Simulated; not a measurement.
# MgHF (singlet): correlated methods under varied settings at scale of all distances = 0.879

Aim: run MgHF (singlet) at one geometry under a spread of methods and options, and see what each costs and gives.

The runs use an electronic-structure code, Gaussian basis; the settings change from run to run.

31 further runs of the same task are left out: 13 for a known fault of the program, 13 that didn't finish, 5 set aside as unsound or not needed.

### 1 The system

The geometry derives from a PBE0/def2-TZVP stationary point (not a proven minimum). All distances are scaled together.

3 atoms, charge 0, spin multiplicity 1.

Atoms are counted from 1 here; the program's logs count them from 0.

Bond lengths: F1–Mg2 1.543 Å, Mg2–H3 1.483 Å. Angles: F1–Mg2–H3 180.0°.

Coordinates:

```
F     0.00000    0.00000    1.52340
Mg    0.00000    0.00000   -0.01995
H     0.00000    0.00000   -1.50344
```

### 2 CISD/6-31G

The input, in.yaml:

```yaml
crystal:
  periodic: [false, false, false]
  atoms:
    - {symbol: F, position_ang: [0.000000, 0.000000, 1.523395]}
    - {symbol: Mg, position_ang: [0.000000, 0.000000, -0.019953]}
    - {symbol: H, position_ang: [0.000000, 0.000000, -1.503442]}
basis:
  gaussian: {orbitals: 6-31G}
correlation: {active_space: {ras: {orbitals: [9, 0, 13], electrons: 18, max_holes: 2, max_particles: 2}, fixed_orbitals: true}}
accuracy: high
output: {forces: true}
```

Launch:

```bash
dft run in.yaml --threads 1 --pin off --events-out ev --progress --plain --max-ram 2393MiB
```

Output:

```text
Functional definition: HF
  name "HF"
  cite "Fock, Z. Phys. 61, 126 (1930) doi:10.1007/BF01340294"
  parent pbe
  exchange = exact_x
  correlation = 0
467 factors; integrals over basis functions are off by at most 3.5e-9 eV
mean field evaluation 1: about -8150.2137 eV, gradient 3.3e1 eV
mean field evaluation 2: about -8150.2460 eV, gradient 3.3e1 eV
mean field evaluation 4: about -8152.3247 eV, gradient 1.1e0 eV
mean field evaluation 8: about -8152.3345 eV, gradient 7.9e-4 eV
mean field -8152.33450277 eV, -299.5927671260 hartree, gradient 2.2e-8 eV, S^2 0.000000; 0 other end points of the search recorded, 0 dependent functions left out
reference -8152.33450277 eV, -299.5927671260 hartree; 11, 11 occupied and 13, 13 virtual orbitals, 467 factors
state -8156.23051364 eV, -299.7359428845 hartree
the calculation of the forces begins
mean field evaluation 16: about -8152.2873 eV, gradient 1.9e-1 eV
Total energy: -8156.23051364 eV, -299.7359428845 hartree
Atom 0 at     0.000000     0.000000     1.523395 Å, force     0.000000    -0.000000     9.167485 eV/Å
Atom 1 at     0.000000     0.000000    -0.019953 Å, force    -0.000000     0.000000    -5.711926 eV/Å
Atom 2 at     0.000000     0.000000    -1.503442 Å, force    -0.000000     0.000000    -3.455559 eV/Å
Dipole moment:     0.000000     0.000000    -0.269129 e Å
```

Run time: 1.1 s. Hardware: 1 thread of Arm Neoverse V2, shared host.

From the report: 5,690 determinants.

### 3 CCSD(T)/pcseg-2

The input, in.yaml:

```yaml
crystal:
  periodic: [false, false, false]
  atoms:
    - {symbol: F, position_ang: [0.000000, 0.000000, 1.523395]}
    - {symbol: Mg, position_ang: [0.000000, 0.000000, -0.019953]}
    - {symbol: H, position_ang: [0.000000, 0.000000, -1.503442]}
basis:
  gaussian: {orbitals: pcseg-2}
magnetization: {spin_polarized: false}
hamiltonian: {xc: {name: PBE}, pseudopotentials: {relativity: none}}
correlation: {method: ccsd_t, electrons: all}
```

The command is unchanged.

Output:

```text
Functional definition: PBE
  name "PBE"
  cite "Perdew, Burke & Ernzerhof, Phys. Rev. Lett. 77, 3865 (1996) doi:10.1103/PhysRevLett.77.3865"
  parent pbe
  parameter kappa = 0.804
  parameter beta = 0.06672455060314922
  exchange = pbe_x(kappa = kappa, mu = beta*pi^2/3)
  correlation = pbe_c(beta = beta)
417 factors; integrals over basis functions are off by at most 1.9e-3 eV
mean field evaluation 1: about -8168.5876 eV, gradient 5.3e1 eV
mean field evaluation 2: about -8168.5842 eV, gradient 5.3e1 eV
mean field evaluation 4: about -8172.6418 eV, gradient 9.6e0 eV
mean field evaluation 8: about -8173.1326 eV, gradient 1.5e-1 eV
mean field evaluation 16: about -8173.1326 eV, gradient 2.4e-6 eV
mean field evaluation 32: about -8040.2949 eV, gradient 1.1e2 eV
mean field -8173.13258744 eV, -300.3570826403 hartree, gradient 2.4e-6 eV, S^2 0.000000; 0 other end points of the search recorded, 0 dependent functions left out
reference -8154.18887610 eV, -299.6609140890 hartree; 11, 11 occupied and 52, 52 virtual orbitals, 417 factors
second order -8.91858503 eV of doubles, -0.42933229 eV of singles
cycle   1  -8.93182116 eV  change    4.0e-1 eV  update   7.8e-2
cycle   2  -9.14465132 eV  change   -2.1e-1 eV  update   3.5e-2
cycle   3  -9.21966706 eV  change   -7.5e-2 eV  update   6.6e-3
cycle   4  -9.21858692 eV  change    1.1e-3 eV  update   2.3e-3
cycle   5  -9.21846211 eV  change    1.2e-4 eV  update   7.5e-4
cycle   6  -9.21913653 eV  change   -6.7e-4 eV  update   3.1e-4
cycle   7  -9.21922191 eV  change   -8.5e-5 eV  update   8.1e-5
cycle   8  -9.21918915 eV  change    3.3e-5 eV  update   2.6e-5
cycle   9  -9.21918268 eV  change    6.5e-6 eV  update   8.3e-6
perturbative correction -0.23174546 eV, -0.0085164885 hartree
Total energy: -8163.63980424 eV, -300.0082292921 hartree
```

Run time: 2 s. Hardware: 1 thread of Arm Neoverse V2, shared host.

From the report: correlation -9.4509 eV; T1 0.013; largest double amplitude 0.05. The orbitals are Kohn-Sham ones, so correlation energy and T1 don't compare with those on Hartree-Fock orbitals.

### 4 CCSDT on RHF/6-31G

The input, in.yaml:

```yaml
crystal:
  periodic: [false, false, false]
  atoms:
    - {symbol: F, position_ang: [0.000000, 0.000000, 1.523395]}
    - {symbol: Mg, position_ang: [0.000000, 0.000000, -0.019953]}
    - {symbol: H, position_ang: [0.000000, 0.000000, -1.503442]}
basis:
  gaussian: {orbitals: 6-31G}
magnetization: {spin_polarized: false}
correlation: {method: ccsdt, electrons: all}
output: {forces: true}
```

Same command.

Output:

```text
Functional definition: HF
  name "HF"
  cite "Fock, Z. Phys. 61, 126 (1930) doi:10.1007/BF01340294"
  parent pbe
  exchange = exact_x
  correlation = 0
443 factors; integrals over basis functions are off by at most 1.3e-7 eV
mean field evaluation 1: about -8150.2137 eV, gradient 3.3e1 eV
mean field evaluation 2: about -8150.2460 eV, gradient 3.3e1 eV
mean field evaluation 4: about -8152.3247 eV, gradient 1.1e0 eV
mean field evaluation 8: about -8152.3345 eV, gradient 7.9e-4 eV
mean field evaluation 16: about -8152.2872 eV, gradient 1.4e-1 eV
mean field -8152.33450276 eV, -299.5927671255 hartree, gradient 1.2e-6 eV, S^2 0.000000; 0 other end points of the search recorded, 0 dependent functions left out
reference -8152.33450276 eV, -299.5927671255 hartree; 11, 11 occupied and 13, 13 virtual orbitals, 443 factors
second order -3.96073945 eV of doubles, -0.00000000 eV of singles
cycle   1  -3.93534806 eV  change    2.5e-2 eV  update   6.8e-2
cycle   2  -4.07068939 eV  change   -1.4e-1 eV  update   3.5e-2
cycle   3  -4.14524622 eV  change   -7.5e-2 eV  update   1.7e-2
cycle   4  -4.15194322 eV  change   -6.7e-3 eV  update   6.4e-3
cycle   5  -4.14716597 eV  change    4.8e-3 eV  update   2.6e-3
cycle   6  -4.14664677 eV  change    5.2e-4 eV  update   1.1e-3
cycle   7  -4.14721692 eV  change   -5.7e-4 eV  update   3.6e-4
cycle   8  -4.14716258 eV  change    5.4e-5 eV  update   1.9e-4
cycle   9  -4.14712110 eV  change    4.1e-5 eV  update   5.7e-5
cycle  10  -4.14716187 eV  change   -4.1e-5 eV  update   2.8e-5
cycle  11  -4.14716036 eV  change    1.5e-6 eV  update   1.0e-5
cycle  12  -4.14716086 eV  change   -4.9e-7 eV  update   4.3e-6
cycle  13  -4.14716129 eV  change   -4.3e-7 eV  update   2.0e-6
the calculation of the forces begins
Total energy: -8156.48166405 eV, -299.7451724919 hartree
Atom 0 at     0.000000     0.000000     1.523395 Å, force    -0.000000    -0.000000     9.256190 eV/Å
Atom 1 at     0.000000     0.000000    -0.019953 Å, force     0.000000     0.000000    -5.762576 eV/Å
Atom 2 at     0.000000     0.000000    -1.503442 Å, force    -0.000000    -0.000000    -3.493615 eV/Å
Dipole moment:    -0.000000     0.000000    -0.265636 e Å
```

Wall time 7.5 s (1 thread of Arm Neoverse V2, shared host).

From the report: correlation -4.1472 eV; T1 0.010; largest double amplitude 0.05.

### 5 MRCISD+Q(relaxed)(6,4)/6-31G

Changes to in.yaml since step 4:

```diff
@@ -8,4 +8,2 @@
   gaussian: {orbitals: 6-31G}
-magnetization: {spin_polarized: false}
-correlation: {method: ccsdt, electrons: all}
-output: {forces: true}
+correlation: {method: fic_mrcisd_q_relaxed, electrons: outside_noble_gas, active_space: {window: {electrons: 6, orbitals: 4}}}
```

Same command.

Output:

```text
Functional definition: HF
  name "HF"
  cite "Fock, Z. Phys. 61, 126 (1930) doi:10.1007/BF01340294"
  parent pbe
  exchange = exact_x
  correlation = 0
244 factors; integrals over basis functions are off by at most 1.7e-4 eV
mean field evaluation 1: about -8150.2137 eV, gradient 3.3e1 eV
mean field evaluation 2: about -8150.2458 eV, gradient 3.3e1 eV
mean field evaluation 4: about -8152.3246 eV, gradient 1.1e0 eV
mean field evaluation 8: about -8152.3344 eV, gradient 7.9e-4 eV
mean field -8152.33435324 eV, -299.5927616307 hartree, gradient 1.2e-6 eV, S^2 0.000000; 0 other end points of the search recorded, 0 dependent functions left out
reference -8152.33435324 eV, -299.5927616307 hartree; 11, 11 occupied and 13, 13 virtual orbitals, 244 factors
state -8152.74874488 eV, -299.6079902427 hartree
contracted CI cycle   1: correlation 0.00000000 eV, 0.0000000000 hartree, residual 2.06e1 eV
contracted CI cycle   2: correlation -3.32274516 eV, -0.1221086323 hartree, residual 3.08e0 eV
contracted CI cycle   3: correlation -3.45313968 eV, -0.1269005425 hartree, residual 1.16e0 eV
contracted CI cycle   4: correlation -3.47136838 eV, -0.1275704350 hartree, residual 3.36e-1 eV
contracted CI cycle   5: correlation -3.47296707 eV, -0.1276291858 hartree, residual 1.21e-1 eV
contracted CI cycle   6: correlation -3.47318242 eV, -0.1276370998 hartree, residual 5.70e-2 eV
contracted CI cycle   7: correlation -3.47323035 eV, -0.1276388610 hartree, residual 2.62e-2 eV
contracted CI cycle   8: correlation -3.47324173 eV, -0.1276392794 hartree, residual 1.33e-2 eV
contracted CI cycle   9: correlation -3.47324476 eV, -0.1276393909 hartree, residual 5.87e-3 eV
contracted CI cycle  10: correlation -3.47324524 eV, -0.1276394082 hartree, residual 2.45e-3 eV
contracted CI cycle  11: correlation -3.47324531 eV, -0.1276394110 hartree, residual 8.79e-4 eV
state -8152.74874488 eV, -299.6079902427 hartree; corrected -8156.34574095 eV, -299.7401774101 hartree
state -8152.69620941 eV, -299.6060596000 hartree
contracted CI cycle   1: correlation 0.00000000 eV, 0.0000000000 hartree, residual 1.98e1 eV
contracted CI cycle   2: correlation -3.30242423 eV, -0.1213618522 hartree, residual 4.11e0 eV
contracted CI cycle   3: correlation -3.48672476 eV, -0.1281347714 hartree, residual 1.27e0 eV
contracted CI cycle   4: correlation -3.50812282 eV, -0.1289211357 hartree, residual 4.78e-1 eV
contracted CI cycle   5: correlation -3.51155237 eV, -0.1290471695 hartree, residual 1.90e-1 eV
contracted CI cycle   6: correlation -3.51215114 eV, -0.1290691738 hartree, residual 8.32e-2 eV
contracted CI cycle   7: correlation -3.51226362 eV, -0.1290733074 hartree, residual 3.55e-2 eV
contracted CI cycle   8: correlation -3.51228150 eV, -0.1290739643 hartree, residual 1.34e-2 eV
contracted CI cycle   9: correlation -3.51228397 eV, -0.1290740550 hartree, residual 5.74e-3 eV
contracted CI cycle  10: correlation -3.51228452 eV, -0.1290740752 hartree, residual 2.57e-3 eV
contracted CI cycle  11: correlation -3.51228462 eV, -0.1290740791 hartree, residual 1.17e-3 eV
state -8152.69620941 eV, -299.6060596000 hartree; corrected -8156.36180532 eV, -299.7407677651 hartree
state -8152.69620941 eV, -299.6060596000 hartree; corrected -8156.36180532 eV, -299.7407677651 hartree
WARN: the results are in doubt because another end's mean lies 0.053 eV lower, and its corrected mean 0.016 eV higher
Total energy: -8156.36180532 eV, -299.7407677651 hartree
In doubt: another end's mean lies 0.053 eV lower, and its corrected mean 0.016 eV higher
```

Run time: 1.1 s. Hardware: 1 thread of Arm Neoverse V2, shared host.

From the report: 16 determinants; active occupations 2.00, 2.00, 1.99, 0.01. The program marks this result as in doubt; its last lines say why.

### 6 CCSD on RHF/6-31G*

The input, in.yaml:

```yaml
crystal:
  periodic: [false, false, false]
  atoms:
    - {symbol: F, position_ang: [0.000000, 0.000000, 1.523395]}
    - {symbol: Mg, position_ang: [0.000000, 0.000000, -0.019953]}
    - {symbol: H, position_ang: [0.000000, 0.000000, -1.503442]}
basis:
  gaussian: {orbitals: "6-31G*"}
magnetization: {spin_polarized: false}
correlation: {method: ccsd, electrons: valence, diis_vectors: 2}
accuracy: high
scf: {omitted_lower_state_checks: [cluster_reference]}
output: {forces: true}
```

Same command.

Output:

```text
Functional definition: HF
  name "HF"
  cite "Fock, Z. Phys. 61, 126 (1930) doi:10.1007/BF01340294"
  parent pbe
  exchange = exact_x
  correlation = 0
these checks for a lower state are left out or cut short: cluster_reference
609 factors; integrals over basis functions are off by at most 3.0e-9 eV
mean field evaluation 1: about -8151.0007 eV, gradient 3.3e1 eV
mean field evaluation 2: about -8151.0453 eV, gradient 3.4e1 eV
mean field evaluation 4: about -8153.2226 eV, gradient 1.3e0 eV
mean field evaluation 8: about -8153.2368 eV, gradient 7.2e-4 eV
mean field -8153.23679592 eV, -299.6259257878 hartree, gradient 1.2e-8 eV, S^2 0.000000; 0 other end points of the search recorded, 0 dependent functions left out
2 core orbitals not correlated: weight in the atoms' cores, before any rotation towards them, 1.000 or more for the frozen orbitals, at most 0.000 for the correlated occupied ones
reference -8153.23679592 eV, -299.6259257878 hartree; 9, 9 occupied and 25, 25 virtual orbitals, 609 factors
second order -5.72904035 eV of doubles, -0.00000000 eV of singles
cycle   1  -5.74551895 eV  change   -1.6e-2 eV  update   6.7e-2
cycle   2  -5.89103138 eV  change   -1.5e-1 eV  update   2.1e-2
cycle   3  -5.93877049 eV  change   -4.8e-2 eV  update   1.3e-2
cycle   4  -5.93743361 eV  change    1.3e-3 eV  update   2.9e-3
cycle   5  -5.93693578 eV  change    5.0e-4 eV  update   1.1e-3
cycle   6  -5.93584571 eV  change    1.1e-3 eV  update   3.9e-4
cycle   7  -5.93551914 eV  change    3.3e-4 eV  update   1.3e-4
cycle   8  -5.93533455 eV  change    1.8e-4 eV  update   5.1e-5
cycle   9  -5.93529797 eV  change    3.7e-5 eV  update   2.4e-5
cycle  10  -5.93528570 eV  change    1.2e-5 eV  update   8.4e-6
cycle  11  -5.93528351 eV  change    2.2e-6 eV  update   4.6e-6
cycle  12  -5.93528296 eV  change    5.5e-7 eV  update   1.8e-6
cycle  13  -5.93528349 eV  change   -5.3e-7 eV  update   7.6e-7
cycle  14  -5.93528372 eV  change   -2.4e-7 eV  update   3.3e-7
cycle  15  -5.93528387 eV  change   -1.5e-7 eV  update   1.4e-7
cycle  16  -5.93528390 eV  change   -2.8e-8 eV  update   6.4e-8
cycle  17  -5.93528394 eV  change   -4.1e-8 eV  update   3.5e-8
cycle  18  -5.93528397 eV  change   -2.9e-8 eV  update   2.1e-8
cycle  19  -5.93528328 eV  change    6.9e-7 eV  update   8.7e-8
cycle  20  -5.93528322 eV  change    6.7e-8 eV  update   2.6e-8
cycle  21  -5.93528318 eV  change    3.4e-8 eV  update   9.9e-9
cycle  22  -5.93528317 eV  change    8.6e-9 eV  update   4.1e-9
cycle  23  -5.93528317 eV  change   7.1e-10 eV  update   1.4e-9
the calculation of the forces begins
Total energy: -8159.17207910 eV, -299.8440434213 hartree
Atom 0 at     0.000000     0.000000     1.523395 Å, force    -0.000000     0.000000     8.234802 eV/Å
Atom 1 at     0.000000     0.000000    -0.019953 Å, force     0.000000    -0.000000    -4.841840 eV/Å
Atom 2 at     0.000000     0.000000    -1.503442 Å, force    -0.000000     0.000000    -3.392962 eV/Å
Dipole moment:    -0.000000     0.000000    -0.161432 e Å
Checks for a lower state left out: cluster_reference
```

It took 1.8 s on 1 thread of Arm Neoverse V2, shared host.

From the report: correlation -5.9353 eV; T1 0.012; largest double amplitude 0.04.

### 7 CCSD on RHF/cc-pVDZ

The input, in.yaml:

```yaml
crystal:
  periodic: [false, false, false]
  atoms:
    - {symbol: F, position_ang: [0.000000, 0.000000, 1.523395]}
    - {symbol: Mg, position_ang: [0.000000, 0.000000, -0.019953]}
    - {symbol: H, position_ang: [0.000000, 0.000000, -1.503442]}
basis:
  gaussian: {orbitals: cc-pVDZ}
magnetization: {spin_polarized: false}
correlation: {method: ccsd, electrons: all, diis_vectors: 1}
scf: {lower_state_search: light}
```

Same command.

Output:

```text
Functional definition: HF
  name "HF"
  cite "Fock, Z. Phys. 61, 126 (1930) doi:10.1007/BF01340294"
  parent pbe
  exchange = exact_x
  correlation = 0
338 factors; integrals over basis functions are off by at most 1.2e-3 eV
mean field evaluation 1: about -8151.4162 eV, gradient 3.3e1 eV
mean field evaluation 2: about -8151.4538 eV, gradient 3.3e1 eV
mean field evaluation 4: about -8153.6511 eV, gradient 1.3e0 eV
mean field evaluation 8: about -8153.6647 eV, gradient 5.7e-4 eV
mean field evaluation 16: about -8153.6647 eV, gradient 1.2e-6 eV
mean field -8153.66469231 eV, -299.6416506900 hartree, gradient 1.2e-6 eV, S^2 0.000000; 0 other end points of the search recorded, 0 dependent functions left out
reference -8153.66469231 eV, -299.6416506900 hartree; 11, 11 occupied and 26, 26 virtual orbitals, 338 factors
second order -6.29170255 eV of doubles, -0.00000000 eV of singles
cycle   1  -6.36598588 eV  change   -7.4e-2 eV  update   6.2e-2
cycle   2  -6.51185616 eV  change   -1.5e-1 eV  update   1.9e-2
cycle   3  -6.52719294 eV  change   -1.5e-2 eV  update   1.1e-2
cycle   4  -6.54969454 eV  change   -2.3e-2 eV  update   4.8e-3
cycle   5  -6.55362433 eV  change   -3.9e-3 eV  update   2.7e-3
cycle   6  -6.55479930 eV  change   -1.2e-3 eV  update   1.0e-3
cycle   7  -6.55495158 eV  change   -1.5e-4 eV  update   5.7e-4
cycle   8  -6.55526550 eV  change   -3.1e-4 eV  update   2.6e-4
cycle   9  -6.55532083 eV  change   -5.5e-5 eV  update   1.1e-4
cycle  10  -6.55532041 eV  change    4.2e-7 eV  update   3.7e-5
cycle  11  -6.55532278 eV  change   -2.4e-6 eV  update   1.3e-5
Total energy: -8160.22001510 eV, -299.8825543590 hartree
```

Run time: 0.33 s. Hardware: 1 thread of Arm Neoverse V2, shared host.

From the report: correlation -6.5553 eV; T1 0.009; largest double amplitude 0.04.

### 8 CCSDT on RHF/6-31G

Changes to in.yaml since step 7:

```diff
@@ -7,5 +7,6 @@
 basis:
-  gaussian: {orbitals: cc-pVDZ}
+  gaussian: {orbitals: 6-31G}
 magnetization: {spin_polarized: false}
-correlation: {method: ccsd, electrons: all, diis_vectors: 1}
+correlation: {method: ccsdt, electrons: valence}
+accuracy: high
 scf: {lower_state_search: light}
```

Launched as before.

Output:

```text
Functional definition: HF
  name "HF"
  cite "Fock, Z. Phys. 61, 126 (1930) doi:10.1007/BF01340294"
  parent pbe
  exchange = exact_x
  correlation = 0
467 factors; integrals over basis functions are off by at most 3.5e-9 eV
mean field evaluation 1: about -8150.2137 eV, gradient 3.3e1 eV
mean field evaluation 2: about -8150.2460 eV, gradient 3.3e1 eV
mean field evaluation 4: about -8152.3247 eV, gradient 1.1e0 eV
mean field evaluation 8: about -8152.3345 eV, gradient 7.9e-4 eV
mean field evaluation 16: about -8151.6618 eV, gradient 2.1e1 eV
mean field -8152.33450277 eV, -299.5927671260 hartree, gradient 2.2e-8 eV, S^2 0.000000; 0 other end points of the search recorded, 0 dependent functions left out
2 core orbitals not correlated: weight in the atoms' cores, before any rotation towards them, 1.000 or more for the frozen orbitals, at most 0.000 for the correlated occupied ones
reference -8152.33450277 eV, -299.5927671260 hartree; 9, 9 occupied and 13, 13 virtual orbitals, 467 factors
second order -3.93236171 eV of doubles, -0.00000000 eV of singles
cycle   1  -3.91141372 eV  change    2.1e-2 eV  update   6.8e-2
cycle   2  -4.04599936 eV  change   -1.3e-1 eV  update   3.5e-2
cycle   3  -4.12027682 eV  change   -7.4e-2 eV  update   1.7e-2
cycle   4  -4.12710201 eV  change   -6.8e-3 eV  update   6.3e-3
cycle   5  -4.12241518 eV  change    4.7e-3 eV  update   2.6e-3
cycle   6  -4.12185631 eV  change    5.6e-4 eV  update   1.1e-3
cycle   7  -4.12240639 eV  change   -5.5e-4 eV  update   3.6e-4
cycle   8  -4.12235884 eV  change    4.8e-5 eV  update   1.9e-4
cycle   9  -4.12231967 eV  change    3.9e-5 eV  update   5.6e-5
cycle  10  -4.12235931 eV  change   -4.0e-5 eV  update   2.8e-5
cycle  11  -4.12235786 eV  change    1.5e-6 eV  update   1.0e-5
cycle  12  -4.12235829 eV  change   -4.4e-7 eV  update   4.3e-6
cycle  13  -4.12235873 eV  change   -4.4e-7 eV  update   1.9e-6
cycle  14  -4.12235871 eV  change    2.0e-8 eV  update   8.4e-7
cycle  15  -4.12235835 eV  change    3.6e-7 eV  update   3.6e-7
cycle  16  -4.12235824 eV  change    1.1e-7 eV  update   2.1e-7
cycle  17  -4.12235819 eV  change    4.7e-8 eV  update   1.1e-7
cycle  18  -4.12235815 eV  change    3.8e-8 eV  update   4.9e-8
cycle  19  -4.12235816 eV  change   -4.9e-9 eV  update   1.5e-8
cycle  20  -4.12235814 eV  change    1.7e-8 eV  update   1.1e-8
cycle  21  -4.12235815 eV  change   -4.0e-9 eV  update   6.9e-9
cycle  22  -4.12235815 eV  change   3.9e-10 eV  update   3.3e-9
cycle  23  -4.12235815 eV  change   4.5e-10 eV  update   1.3e-9
Total energy: -8156.45686092 eV, -299.7442609936 hartree
```

Run time: 1.9 s. Hardware: 1 thread of Arm Neoverse V2, shared host.

From the report: correlation -4.1224 eV; T1 0.011; largest double amplitude 0.05.

[end of part 1 of 2]
